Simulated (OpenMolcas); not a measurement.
# C3H5Cl (SMILES C/C=C/Cl) at B86PBE/ANO-RCC-VDZP (DKH2)

Aim: the vertical singlet–triplet gap of C3H5Cl at B86PBE/ANO-RCC-VDZP (DKH2), from 2 runs. 

Program for the calculation: OpenMolcas 26.06.

**Measured values to compare with.**

From NIST CCCBDB, for the gas: dipole moment 1.97 D.

The runs below are set against these values where they give the same quantity.

**1. Starting point**

C3H5Cl: 9 atoms, total charge 0, spin state singlet. As SMILES, `C/C=C/Cl`. Geometry: relaxed at PBE0-D4/def2-TZVP.

Bond lengths: C1–C2 1.489 Å, C2–C3 1.323 Å, C3–Cl4 1.723 Å, C1–H5 1.094 Å, C1–H6 1.091 Å, C1–H7 1.094 Å, C2–H8 1.086 Å, C3–H9 1.083 Å. Some angles: C1–C2–C3 123.3°, C2–C3–Cl4 123.4°, C1–C2–H8 117.8°, C3–C2–H8 118.8°, C2–C1–H5 110.9°, C2–C1–H6 111.7°, C2–C1–H7 110.9°, C2–C3–H9 123.5°, Cl4–C3–H9 113.2°, H5–C1–H6 108.2°.

**2. Energy and forces at B86PBE/ANO-RCC-VDZP (DKH2)**

The input, job.input:

```
>>> EXPORT MOLCAS_PRINT=2
&GATEWAY
Coord
9
angstrom
C        0.174030       1.081720      -0.481760
C        0.079560      -0.394680      -0.311190
C       -0.271700      -0.974230       0.824660
Cl      -0.380880      -2.682470       1.023190
H       -0.499480       1.426620      -1.272190
H       -0.080490       1.611010       0.438130
H        1.185800       1.376040      -0.776810
H        0.312930      -1.019920      -1.168380
H       -0.519780      -0.424080       1.724330
Basis = ANO-RCC-VDZP
Group = NoSym
&SEWARD
GridInput
Grid=SG1Grid
End of Grid
&SCF
KSDFT = B86PBE
PrOrbitals = 0
&ALASKA
```

Launch:

```bash
$ export MOLCAS_MEM=1860
$ pymolcas job.input > job.log
```

The program printed:

```text
--- Start Module: gateway ---
[...]
--- Stop Module: gateway /rc=_RC_ALL_IS_WELL_ ---
[...]
      Basis functions           85
[...]
--- Start Module: scf ---
[...]
       Convergence after  13 Iterations
[...]
::    Total KS-DFT energy                            -579.0118001752
[...]
      Total spin, S                                     0.0000000000
[...]
      Total electronic charge=   40.000000
      Total            charge=   -0.000000
[...]
      Dipole Moment (debye):
      Origin of the operator (angstrom)=   -0.1728   -1.2401    0.4618
                   X=  2.0865E-01               Y=  1.8027E+00               Z= -5.2618E-01           Total=  1.8895E+00
      Quadrupole Moment (debye*angstrom):
[...]
--- Stop Module: scf /rc=_RC_ALL_IS_WELL_ ---
[...]
--- Start Module: alaska ---
[...]
 *              Molecular gradients               *
 **************************************************
  Irreducible representation: a
 ------------------------------------------------------------------------------------------
                              X                       Y                       Z
 ------------------------------------------------------------------------------------------
  C1                8.26149036272650E-05    2.13323815795974E-04   -2.19201521392653E-04
  C2               -3.28331497550760E-03   -4.76626082241172E-03    1.06430132973534E-02
  C3                2.62136048328787E-03   -9.59664218317169E-04   -9.02792152349452E-03
  CL4               1.17498332648158E-03    1.38647413057811E-02   -2.57011529541984E-03
  H5                3.73216926545439E-03   -2.69368525301372E-03    4.85285186953988E-03
  H6                1.43805208695014E-03   -3.58872167555857E-03   -5.26001134864718E-03
  H7               -5.90363267133887E-03   -2.39869072621857E-03    2.01699480724060E-03
  H8               -1.43238557143488E-03    3.27641367258913E-03    5.20722138719432E-03
[...]
--- Stop Module: alaska /rc=_RC_ALL_IS_WELL_ ---
[...]
```

Run time: 73 s. Hardware: 1 thread of Arm Neoverse V1, shared host; peak memory 0.51 GiB.

**3. The triplet, same level**

The input, job.inp:

```
>>> EXPORT MOLCAS_PRINT=2

&GATEWAY
 Coord
 9
 angstrom
 C        0.174030       1.081720      -0.481760
 C        0.079560      -0.394680      -0.311190
 C       -0.271700      -0.974230       0.824660
 Cl      -0.380880      -2.682470       1.023190
 H       -0.499480       1.426620      -1.272190
 H       -0.080490       1.611010       0.438130
 H        1.185800       1.376040      -0.776810
 H        0.312930      -1.019920      -1.168380
 H       -0.519780      -0.424080       1.724330
 Basis=ANO-RCC-VDZP
 Group=NoSym

&SEWARD
 GridInput
 Grid=SG1Grid
 End of Grid

&SCF
 UHF
 Spin=3
 KSDFT=B86PBE
 PrOrbitals=0

&ALASKA
```

Launch:

```bash
$ export MOLCAS_MEM=1860
$ pymolcas job.inp > job.log
```

The program printed:

```text
--- Start Module: gateway ---
[...]
--- Stop Module: gateway /rc=_RC_ALL_IS_WELL_ ---
[...]
      Basis functions           85
[...]
--- Start Module: scf ---
[...]
       Convergence after  19 Iterations
[...]
::    Total KS-DFT energy                            -578.8562395571
[...]
      Total spin, S                                     1.0020687459
[...]
      Total electronic charge=   40.000000
      Total            charge=   -0.000000
[...]
      Dipole Moment (debye):
      Origin of the operator (angstrom)=   -0.1728   -1.2401    0.4618
                   X=  1.1622E-01               Y=  1.2433E+00               Z= -2.6883E-01           Total=  1.2773E+00
      Quadrupole Moment (debye*angstrom):
[...]
--- Stop Module: scf /rc=_RC_ALL_IS_WELL_ ---
[...]
--- Start Module: alaska ---
[...]
 *              Molecular gradients               *
 **************************************************
  Irreducible representation: a
 ------------------------------------------------------------------------------------------
                              X                       Y                       Z
 ------------------------------------------------------------------------------------------
  C1                2.25086427662036E-03    1.55588270170650E-02   -6.10002374923502E-03
  C2               -5.11555351868108E-02   -7.34049118943851E-02    1.66532210814535E-01
  C3                5.23645627387717E-02    7.77823800884523E-02   -1.70155985946355E-01
  CL4              -1.35222572495342E-03   -4.38979622554569E-03    4.11662575596239E-03
  H5                5.09935714688314E-03   -6.35323755544137E-03    7.65686729806836E-03
  H6                1.45652766150650E-03   -4.40192765962522E-03   -5.40525965455396E-03
  H7               -8.77275240115072E-03   -5.94024546034588E-03    3.58051516654734E-03
  H8               -1.53922769653314E-03    4.28314380372719E-04    5.30205784433679E-03
[...]
--- Stop Module: alaska /rc=_RC_ALL_IS_WELL_ ---
[...]
```

Wall time 78 s (1 thread of Arm Neoverse V1, shared host); peak memory 0.51 GiB.

**4. Summary of results**

Level: B86PBE/ANO-RCC-VDZP (DKH2).

```
                                        quantity          value
                           singlet: total energy  -579.01180 Eh
                          singlet: dipole moment         1.89 D
                            singlet: HOMO energy       -5.87 eV
                            singlet: LUMO energy       -0.71 eV
                          singlet: HOMO–LUMO gap        5.16 eV
               singlet: largest force on an atom     0.728 eV/Å
                           triplet: total energy  -578.85624 Eh
                          triplet: dipole moment         1.28 D
     triplet: HOMO energy (highest over α and β)       -1.66 eV
                                   triplet: ⟨S²⟩          2.006
               triplet: largest force on an atom     9.990 eV/Å
vertical energy of the triplet above the singlet       4.233 eV
```

What this shows: At this shape the triplet lies 4.23 eV (98 kcal/mol) above the singlet. The largest force (singlet) is 0.73 eV/Å: the shape isn't a stationary point for this species at this level. At B86PBE/ANO-RCC-VDZP: The measured dipole moment is 1.97 D (NIST CCCBDB); the computed value is 0.08 D (4 %) too low. Mulliken charges (triplet) run from -0.12 on H8 to +0.35 on C1; they depend strongly on the basis.
